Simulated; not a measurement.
Cubic ReO3 was calculated with PBEsol (PAW).

Run with plane-wave cutoff 520 eV, 14×14×14 k mesh, Fermi–Dirac smearing 0.05 eV, no spin polarisation, scalar-relativistic PAW data made under PBE.

Energies at three volumes about the minimum:

```
V (Å³/atom)  E − E_lowest (meV/atom)
-----------  -----------------------
12.883                          4.42
13.146                          0.00
13.409                          4.10
```

**Question.** Fit a parabola by hand: where is the minimum, what lattice constant follows, and what is the bulk modulus?

**Answer.** Slopes: (0.00 − 4.42)/(13.146 − 12.883) = -16.806 and (4.10 − 0.00)/(13.409 − 13.146) = 15.589 meV/Å³. Curvature E″ = 2 × (15.589 − (-16.806))/(13.409 − 12.883) = 123.175 meV/Å⁶. From the middle of the first interval, the slope vanishes at V0 = 13.0145 − (-16.806)/123.175 = 13.151 Å³/atom. B = V0 E″ = 13.151 × 123.175 meV/Å³ × 0.1602 GPa per meV/Å³ = 260 GPa. With 4 atoms in the cube, a = (4 × 13.151)^(1/3) = 3.747 Å. The full Birch–Murnaghan fit to all volumes gives V0 = 13.146 Å³/atom and B0 = 259 GPa.

Measured, for comparison: lattice constant a 3.750 Å (12 K, not corrected to a static lattice; as tabulated in Božin et al. (2012), arXiv:1206.7116).

The program is a first-principles code.
